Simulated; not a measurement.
**AlHO (singlet): correlated methods under varied settings at distance Al1–O2 = 2.610 Å**

Aim: run AlHO (singlet) at one geometry under a spread of methods and options, and see what each costs and gives.

Computed with an electronic-structure code, Gaussian basis. Level: the settings change from run to run.

43 further runs of the same task are left out: 21 for a known fault of the program, 16 that didn't finish, 6 set aside as unsound or not needed.

### Step 1. The system

The geometry derives from a PBE0/def2-TZVP stationary point (not a proven minimum). One bond is set to the value named and the two fragments are kept rigid.

3 atoms, charge 0, spin multiplicity 1.

Atoms are counted from 1 here; the program's logs count them from 0.

Bond lengths: Al1–H3 1.568 Å.

### Step 2. BCCD on RHF/cc-pVTZ

in.yaml reads:

```yaml
crystal:
  periodic: [false, false, false]
  atoms:
    - {symbol: Al, position_ang: [0.000000, 0.000000, 0.347222]}
    - {symbol: O, position_ang: [0.000000, 0.000000, -2.262778]}
    - {symbol: H, position_ang: [0.000000, 0.000000, 1.915557]}
basis:
  gaussian: {orbitals: cc-pVTZ}
magnetization: {spin_polarized: false}
correlation: {method: bccd, electrons: outside_noble_gas}
```

Command:

```
$ dft run in.yaml --threads 1 --pin off --events-out ev --progress --plain --max-ram 2393MiB
```

The program printed, shortened:

```text
Functional definition: HF
  name "HF"
  cite "Fock, Z. Phys. 61, 126 (1930) doi:10.1007/BF01340294"
  parent pbe
[...]
473 factors; integrals over basis functions are off by at most 1.8e-3 eV
[...]
mean field -8630.91387796 eV, -317.1802347715 hartree, gradient 1.4e-6 eV, S^2 0.000000; 10 other end points of the search recorded, 0 dependent functions left out; unrestricted orbitals would lower it
determinant -8630.91387796 eV, -317.1802347715 hartree, with singles and doubles -8639.59457141 eV, -317.4992443717 hartree
determinant -8628.96526443 eV, -317.1086245451 hartree, with singles and doubles -8636.84691071 eV, -317.3982697034 hartree
determinant -8623.79623779 eV, -316.9186663197 hartree, with singles and doubles -8631.51510065 eV, -317.2023292979 hartree
[...]
unrestricted determinant -8632.47939420 eV, -317.2377664320 hartree, S^2 1.8187
6 core orbitals not correlated: weight in the atoms' cores, before any rotation towards them, 1.000 or more for the frozen orbitals, at most 0.000 for the correlated occupied ones
reference -8630.91387796 eV, -317.1802347715 hartree; 5, 5 occupied and 67, 67 virtual orbitals, 473 factors
second order -7.38148503 eV of doubles, -0.00000000 eV of singles
cycle   1  -8.34477674 eV  change   -6.3e-1 eV  update   1.2e-1
[...]
cycle  19  -8.45568113 eV  change    1.2e-5 eV  update   3.3e-6
WARN: the results are in doubt because among natural orbitals full CI differs from the method by -0.681 eV
Total energy: -8639.36955909 eV, -317.4909753217 hartree
In doubt: among natural orbitals full CI differs from the method by -0.681 eV
```

Wall time 14 s (1 thread of Arm Neoverse V1, shared host).

From the report: correlation -8.4557 eV; largest double amplitude 0.21. Mind the lines of doubt at the end of the log.

### Step 3. MP2 on UHF/6-31++G**

Edit in.yaml of step 2 so:

```diff
@@ -7,4 +7,5 @@
 basis:
-  gaussian: {orbitals: cc-pVTZ}
-magnetization: {spin_polarized: false}
-correlation: {method: bccd, electrons: outside_noble_gas}
+  gaussian: {orbitals: "6-31++G**"}
+magnetization: {spin_polarized: true, initial_magnetization: 0}
+correlation: {method: mp2, electrons: valence}
+accuracy: high
```

The command is unchanged.

The program printed, shortened:

```text
Functional definition: HF
  name "HF"
  cite "Fock, Z. Phys. 61, 126 (1930) doi:10.1007/BF01340294"
  parent pbe
[...]
772 factors; integrals over basis functions are off by at most 3.5e-9 eV
[...]
mean field -8631.18999511 eV, -317.1903818898 hartree, gradient 2.9e-8 eV, S^2 1.805542; 29 other end points of the search recorded, 0 dependent functions left out
6 core orbitals not correlated: weight in the atoms' cores, before any rotation towards them, 1.000 or more for the frozen orbitals, at most 0.000 for the correlated occupied ones
reference -8631.18999511 eV, -317.1903818898 hartree; 5, 5 occupied and 37, 37 virtual orbitals, 772 factors
second order -3.94984859 eV of doubles, -0.00000000 eV of singles
Total energy: -8635.13984370 eV, -317.3355361481 hartree
```

It took 5.5 s on 1 thread of Arm Neoverse V1, shared host.

From the report: ⟨S²⟩ of the determinant 1.806 (pure singlet: 0.00). The determinant is far from a pure spin state, so its energy mixes those of several spin states (harmless only where they are near-degenerate, as at dissociation).

### Step 4. CISD/def2-mTZVP

in.yaml reads:

```yaml
crystal:
  periodic: [false, false, false]
  atoms:
    - {symbol: Al, position_ang: [0.000000, 0.000000, 0.347222]}
    - {symbol: O, position_ang: [0.000000, 0.000000, -2.262778]}
    - {symbol: H, position_ang: [0.000000, 0.000000, 1.915557]}
basis:
  gaussian: {orbitals: def2-mTZVP}
correlation: {active_space: {ras: {orbitals: [5, 0, 38], electrons: 10, max_holes: 2, max_particles: 2}, fixed_orbitals: true}}
output: {forces: true}
```

Launched as before.

The program printed, shortened:

```text
Functional definition: HF
  name "HF"
  cite "Fock, Z. Phys. 61, 126 (1930) doi:10.1007/BF01340294"
  parent pbe
[...]
439 factors; integrals over basis functions are off by at most 6.6e-4 eV
[...]
mean field -8630.79185823 eV, -317.1757506292 hartree, gradient 1.9e-6 eV, S^2 0.000000; 10 other end points of the search recorded, 0 dependent functions left out
reference -8630.79185823 eV, -317.1757506292 hartree; 11, 11 occupied and 38, 38 virtual orbitals, 439 factors
state -8637.22423127 eV, -317.4121359783 hartree
[...]
Total energy: -8637.22423127 eV, -317.4121359783 hartree
Atom 0 at     0.000000     0.000000     0.347222 Å, force     0.000000     0.000000    -4.169679 eV/Å
Atom 1 at     0.000000     0.000000    -2.262778 Å, force    -0.000000    -0.000000     3.665887 eV/Å
Atom 2 at     0.000000     0.000000     1.915557 Å, force    -0.000000    -0.000000     0.503792 eV/Å
Dipole moment:    -0.000000     0.000000     1.280608 e Å
```

Run time: 2.5 s. Hardware: 1 thread of Arm Neoverse V1, shared host.

From the report: 14,067 determinants.

### Step 5. BCCD(T)/STO-3G

in.yaml reads:

```yaml
crystal:
  periodic: [false, false, false]
  atoms:
    - {symbol: Al, position_ang: [0.000000, 0.000000, 0.347222]}
    - {symbol: O, position_ang: [0.000000, 0.000000, -2.262778]}
    - {symbol: H, position_ang: [0.000000, 0.000000, 1.915557]}
basis:
  gaussian: {orbitals: STO-3G}
magnetization: {spin_polarized: true, initial_magnetization: 0}
hamiltonian: {xc: {name: PBE}}
correlation: {method: bccd_t, electrons: outside_noble_gas}
```

Launched as before.

The program printed, shortened:

```text
Functional definition: PBE
  name "PBE"
  cite "Perdew, Burke & Ernzerhof, Phys. Rev. Lett. 77, 3865 (1996) doi:10.1103/PhysRevLett.77.3865"
  parent pbe
[...]
171 factors; integrals over basis functions are off by at most 4.5e-5 eV
[...]
mean field -8538.80296873 eV, -313.7952212925 hartree, gradient 1.3e-6 eV, S^2 0.902609; 16 other end points of the search recorded, 0 dependent functions left out
6 core orbitals not correlated: weight in the atoms' cores, before any rotation towards them, 0.999 or more for the frozen orbitals, at most 0.000 for the correlated occupied ones
reference -8522.44413188 eV, -313.1940451264 hartree; 5, 5 occupied and 4, 4 virtual orbitals, 171 factors
second order -1.35090752 eV of doubles, -0.96961908 eV of singles
cycle   1  -2.53774290 eV  change   -2.0e-1 eV  update   1.1e-1
[...]
cycle  32  -3.86539145 eV  change   -1.3e-6 eV  update   4.8e-7
perturbative correction -0.03197638 eV, -0.0011751103 hartree
WARN: the results are in doubt because among natural orbitals full CI differs from the method by +1.949 eV
Total energy: -8526.34149971 eV, -313.3372707524 hartree
In doubt: among natural orbitals full CI differs from the method by +1.949 eV
```

It took 4.7 s on 1 thread of Arm Neoverse V1, shared host.

From the report: ⟨S²⟩ of the determinant 0.903 (pure singlet: 0.00); correlation -3.8974 eV; largest double amplitude 0.57. The determinant is far from a pure spin state, so its energy mixes those of several spin states (harmless only where they are near-degenerate, as at dissociation). Mind the lines of doubt at the end of the log.

### Step 6. CASCI(6,3)/cc-pVDZ

in.yaml reads:

```yaml
crystal:
  periodic: [false, false, false]
  atoms:
    - {symbol: Al, position_ang: [0.000000, 0.000000, 0.347222]}
    - {symbol: O, position_ang: [0.000000, 0.000000, -2.262778]}
    - {symbol: H, position_ang: [0.000000, 0.000000, 1.915557]}
basis:
  gaussian: {orbitals: cc-pVDZ, fitting: {mean_field: def2-universal-jkfit}}
correlation: {active_space: {window: {electrons: 6, orbitals: 3}, fixed_orbitals: true}}
```

The command is unchanged.

The program printed:

```text
Functional definition: HF
  name "HF"
  cite "Fock, Z. Phys. 61, 126 (1930) doi:10.1007/BF01340294"
  parent pbe
  exchange = exact_x
  correlation = 0
223 factors; integrals over basis functions are off by at most 4.0e-1 eV
mean field evaluation 1: about -8613.3632 eV, gradient 6.4e1 eV
mean field evaluation 2: about -8453.5309 eV, gradient 1.4e2 eV
mean field evaluation 4: about -8626.8166 eV, gradient 2.3e1 eV
mean field evaluation 8: about -8630.0934 eV, gradient 2.4e-1 eV
mean field evaluation 16: about -8623.0867 eV, gradient 4.2e-5 eV
mean field evaluation 32: about -8628.2254 eV, gradient 5.9e-7 eV
mean field evaluation 64: about -8623.0611 eV, gradient 2.5e0 eV
mean field evaluation 96: about -8628.2254 eV, gradient 4.1e-3 eV
mean field -8630.09406550 eV, -317.1501072193 hartree, gradient 8.5e-7 eV, S^2 0.000000; 11 other end points of the search recorded, 0 dependent functions left out
reference -8630.09406550 eV, -317.1501072193 hartree; 11, 11 occupied and 26, 26 virtual orbitals, 223 factors
state -8630.09406550 eV, -317.1501072193 hartree
Total energy: -8630.09406550 eV, -317.1501072193 hartree
```

It took 0.45 s on 1 thread of Arm Neoverse V1, shared host.

From the report: 1 determinant; active occupations 2.00, 2.00, 2.00. With so small a space the active step adds no correlation: the energy is the mean field's.

### Step 7. CASSCF(4,6)/6-31G

in.yaml reads:

```yaml
crystal:
  periodic: [false, false, false]
  atoms:
    - {symbol: Al, position_ang: [0.000000, 0.000000, 0.347222]}
    - {symbol: O, position_ang: [0.000000, 0.000000, -2.262778]}
    - {symbol: H, position_ang: [0.000000, 0.000000, 1.915557]}
basis:
  gaussian: {orbitals: 6-31G}
correlation: {active_space: {window: {electrons: 4, orbitals: 6}}}
```

Same command.

The program printed, shortened:

```text
Functional definition: HF
  name "HF"
  cite "Fock, Z. Phys. 61, 126 (1930) doi:10.1007/BF01340294"
  parent pbe
[...]
245 factors; integrals over basis functions are off by at most 1.9e-4 eV
[...]
mean field -8629.07509829 eV, -317.1126608648 hartree, gradient 2.6e-6 eV, S^2 0.000000; 11 other end points of the search recorded, 0 dependent functions left out
reference -8629.07509829 eV, -317.1126608648 hartree; 11, 11 occupied and 13, 13 virtual orbitals, 245 factors
state -8631.50513951 eV, -317.2019632328 hartree
[...]
Total energy: -8631.50513951 eV, -317.2019632328 hartree
```

Wall time 1.8 s (1 thread of Arm Neoverse V1, shared host).

From the report: 225 determinants; active occupations 1.68, 1.61, 0.37, 0.32, 0.00, 0.00.

### Step 8. CISD/STO-3G

Edit in.yaml of step 7 so:

```diff
@@ -7,3 +7,5 @@
 basis:
-  gaussian: {orbitals: 6-31G}
-correlation: {active_space: {window: {electrons: 4, orbitals: 6}}}
+  gaussian: {orbitals: STO-3G, fitting: {mean_field: def2-universal-jkfit}}
+correlation: {active_space: {ras: {orbitals: [5, 0, 4], electrons: 10, max_holes: 2, max_particles: 2}, fixed_orbitals: true}}
+scf: {lower_state_search: off}
+output: {forces: true}
```

Launched as before.

The program printed, shortened:

```text
Functional definition: HF
  name "HF"
  cite "Fock, Z. Phys. 61, 126 (1930) doi:10.1007/BF01340294"
  parent pbe
[...]
223 factors; integrals over basis functions are off by at most 7.0e-3 eV
[...]
mean field -8522.34339649 eV, -313.1903431690 hartree, gradient 4.5e-6 eV, S^2 0.000000; 0 other end points of the search recorded, 0 dependent functions left out
reference -8522.34339649 eV, -313.1903431690 hartree; 11, 11 occupied and 4, 4 virtual orbitals, 223 factors
state -8524.27494552 eV, -313.2613262867 hartree
[...]
Total energy: -8524.27494552 eV, -313.2613262867 hartree
Atom 0 at     0.000000     0.000000     0.347222 Å, force    -0.000000     0.000000    -2.044532 eV/Å
Atom 1 at     0.000000     0.000000    -2.262778 Å, force     0.000000    -0.000000     2.276588 eV/Å
Atom 2 at     0.000000     0.000000     1.915557 Å, force     0.000000    -0.000000    -0.232056 eV/Å
Dipole moment:     0.000000    -0.000000     0.182528 e Å
Checks for a lower state left out: starts, cluster_reference, orbital_swaps, neighbouring_geometries, increment
```

Run time: 0.09 s. Hardware: 1 thread of Arm Neoverse V1, shared host.

From the report: 167 determinants.

### Step 9. CCSDT on RHF/6-31G

in.yaml reads:

```yaml
crystal:
  periodic: [false, false, false]
  atoms:
    - {symbol: Al, position_ang: [0.000000, 0.000000, 0.347222]}
    - {symbol: O, position_ang: [0.000000, 0.000000, -2.262778]}
    - {symbol: H, position_ang: [0.000000, 0.000000, 1.915557]}
basis:
  gaussian: {orbitals: 6-31G, point_charges: [{charge: 1.00, position_ang: [4.855, 0.449, -0.371]}]}
magnetization: {spin_polarized: false}
correlation: {method: ccsdt, electrons: outside_noble_gas}
scf: {omitted_lower_state_checks: [cluster_reference]}
```

The command is unchanged.

The program printed, shortened:

```text
Functional definition: HF
  name "HF"
  cite "Fock, Z. Phys. 61, 126 (1930) doi:10.1007/BF01340294"
  parent pbe
[...]
430 factors; integrals over basis functions are off by at most 4.3e-8 eV
[...]
mean field -8629.04253795 eV, -317.1114642944 hartree, gradient 2.0e-6 eV, S^2 0.000000; 9 other end points of the search recorded, 0 dependent functions left out; unrestricted orbitals would lower it
6 core orbitals not correlated: weight in the atoms' cores, before any rotation towards them, 1.000 or more for the frozen orbitals, at most 0.000 for the correlated occupied ones
reference -8629.04253795 eV, -317.1114642944 hartree; 5, 5 occupied and 13, 13 virtual orbitals, 430 factors
second order -3.41019309 eV of doubles, -0.00000000 eV of singles
cycle   1  -3.73519657 eV  change   -3.3e-1 eV  update   1.5e-1
[...]
cycle  45  -5.57558722 eV  change   -6.4e-8 eV  update   3.4e-7
WARN: the results are in doubt because among natural orbitals full CI differs from the method by +0.087 eV
Total energy: -8634.61812517 eV, -317.3163633455 hartree
In doubt: among natural orbitals full CI differs from the method by +0.087 eV
Checks for a lower state left out: cluster_reference
```

It took 1.1 s on 1 thread of Arm Neoverse V1, shared host.

From the report: correlation -5.5756 eV; T1 0.201; largest double amplitude 0.28. Mind the lines of doubt at the end of the log.

### Step 10. BCCD(T) on RHF/cc-pVDZ

in.yaml reads:

```yaml
crystal:
  periodic: [false, false, false]
  atoms:
    - {symbol: Al, position_ang: [0.000000, 0.000000, 0.347222]}
    - {symbol: O, position_ang: [0.000000, 0.000000, -2.262778]}
    - {symbol: H, position_ang: [0.000000, 0.000000, 1.915557]}
basis:
  gaussian: {orbitals: cc-pVDZ}
magnetization: {spin_polarized: false}
correlation: {method: bccd_t, electrons: all, diis_vectors: 12}
scf: {omitted_lower_state_checks: [cluster_reference]}
output: {forces: true}
```

Launched as before.

The program printed, shortened:

```text
Functional definition: HF
  name "HF"
  cite "Fock, Z. Phys. 61, 126 (1930) doi:10.1007/BF01340294"
  parent pbe
[...]
351 factors; integrals over basis functions are off by at most 1.1e-3 eV
[...]
mean field -8630.09440418 eV, -317.1501196654 hartree, gradient 1.4e-6 eV, S^2 0.000000; 11 other end points of the search recorded, 0 dependent functions left out; unrestricted orbitals would lower it
reference -8630.09440418 eV, -317.1501196654 hartree; 11, 11 occupied and 26, 26 virtual orbitals, 351 factors
second order -5.76286108 eV of doubles, -0.00000000 eV of singles
cycle   1  -6.30080795 eV  change   -5.4e-1 eV  update   1.5e-1
[...]
cycle  21  -6.90655345 eV  change   -9.0e-7 eV  update   2.4e-7
perturbative correction -0.84380342 eV, -0.0310092037 hartree
WARN: the results are in doubt because among natural orbitals full CI differs from the method by -0.214 eV
[...]
Total energy: -8637.84476104 eV, -317.4349400269 hartree
Atom 0 at     0.000000     0.000000     0.347222 Å, force     0.000000     0.000000    -4.771106 eV/Å
Atom 1 at     0.000000     0.000000    -2.262778 Å, force     0.000000    -0.000000     4.388204 eV/Å
Atom 2 at     0.000000     0.000000     1.915557 Å, force     0.000000    -0.000000     0.382902 eV/Å
Dipole moment:     0.000000    -0.000000     0.905648 e Å
In doubt: among natural orbitals full CI differs from the method by -0.214 eV
Checks for a lower state left out: cluster_reference
```

It took 3.4 s on 1 thread of Arm Neoverse V1, shared host.

From the report: correlation -7.7504 eV; largest double amplitude 0.21. The program marks this result as in doubt; its last lines say why.

### Step 11. The runs in one table

Where basis and cores are those of an earlier FCI/6-31G run (-8634.5868 eV), and the state is the same kind, the miss against it is given. † marks a result that the program doubts.

```tsv
level	correlated	functions	energy (eV)	from FCI (meV)	time
BCCD on RHF/cc-pVTZ †	outside noble gas	78	-8639.3696		14 s
MP2 on UHF/6-31++G**	valence	48	-8635.1398		5.5 s
CISD/def2-mTZVP	outside noble gas	49	-8637.2242		2.5 s
BCCD(T)/STO-3G (on PBE orbitals) †	outside noble gas	15	-8526.3415		4.7 s
CASCI(6,3)/cc-pVDZ		37	-8630.0941		0.45 s
CASSCF(4,6)/6-31G		24	-8631.5051	3081.6	1.8 s
CISD/STO-3G	outside noble gas	15	-8524.2749		0.09 s
CCSDT on RHF/6-31G (beside a point charge) †	outside noble gas	24	-8634.6181		1.1 s
BCCD(T) on RHF/cc-pVDZ †	all	37	-8637.8448		3.4 s
```

### Step 12. Outcome

| quantity | value |
| --- | --- |
| runs | 9 |
| quickest | CISD/STO-3G, 0.09 s |
| slowest | BCCD on RHF/cc-pVTZ †, 14 s |

In words: Total energies in different bases, with other cores or another treatment of relativity can't be set against each other. BCCD on RHF/cc-pVTZ † took 156 times as long as CISD/STO-3G; the jobs differ in more than the method. Hartree-Fock, CASSCF and CASCI lack dynamic correlation by design.
